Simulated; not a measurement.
H$_{2}$, closed-shell singlet (the spin of the measured ground state), most abundant isotopes (1.0078 and 1.0078 u). Constants from fifth-degree fits in 1/R to seven points on the lowest solution found; no spin–orbit coupling, no relativity up to Kr; ω_e x_e and α_e move by some per cent with the fit.

CBS: X⁻³ extrapolation of the correlation energy, Hartree–Fock from the larger set.

The values were computed with an electronic-structure code. Values without a source in brackets are computed.

```
level                                  r_e (Å)  ω_e (cm⁻¹)  ω_e x_e (cm⁻¹)  α_e (cm⁻¹)
-------------------------------------  -------  ----------  --------------  ----------
PBE/def2-TZVPP                          0.7508      4316.6             115        2.93
CCSD(T)/CBS(aug-cc-pVQZ, aug-cc-pV5Z)   0.7414      4405.9             124        3.04
```

D_e from total energies of the atoms and the molecule: 4.54 eV at PBE/def2-TZVPP; 4.75 eV at CCSD(T)/CBS(aug-cc-pVQZ, aug-cc-pV5Z).

Question: Derive the rotational constants, the centrifugal constant, the fundamental, the zero-point energy and the force constant, and test the Morse rule for the well depth.

Answer: 
μ = 0.50391 u.
- PBE/def2-TZVPP: B_e = 16.8576/(μ r_e²) = 59.345 cm⁻¹; B₀ = B_e − α_e/2 = 57.882 cm⁻¹; D = 4B_e³/ω_e² = 4.49e-02 cm⁻¹; fundamental ω_e − 2ω_e x_e = 4086 cm⁻¹; zero-point energy ω_e/2 − ω_e x_e/4 = 2129 cm⁻¹; k = μ(2πcω_e)² = 553 N/m; a Morse well would hold ω_e²/(4ω_e x_e) = 5.00 eV against the computed D_e of 4.54 eV
- CCSD(T)/CBS(aug-cc-pVQZ, aug-cc-pV5Z): B_e = 16.8576/(μ r_e²) = 60.865 cm⁻¹; B₀ = B_e − α_e/2 = 59.345 cm⁻¹; D = 4B_e³/ω_e² = 4.65e-02 cm⁻¹; fundamental ω_e − 2ω_e x_e = 4158 cm⁻¹; zero-point energy ω_e/2 − ω_e x_e/4 = 2172 cm⁻¹; k = μ(2πcω_e)² = 576 N/m; a Morse well would hold ω_e²/(4ω_e x_e) = 4.86 eV against the computed D_e of 4.75 eV

Measured for the ground state: r_e 0.741 Å [NIST CCCBDB]; ω_e 4401.2 cm⁻¹ [Irikura, J. Phys. Chem. Ref. Data 36, 389 (2007)].
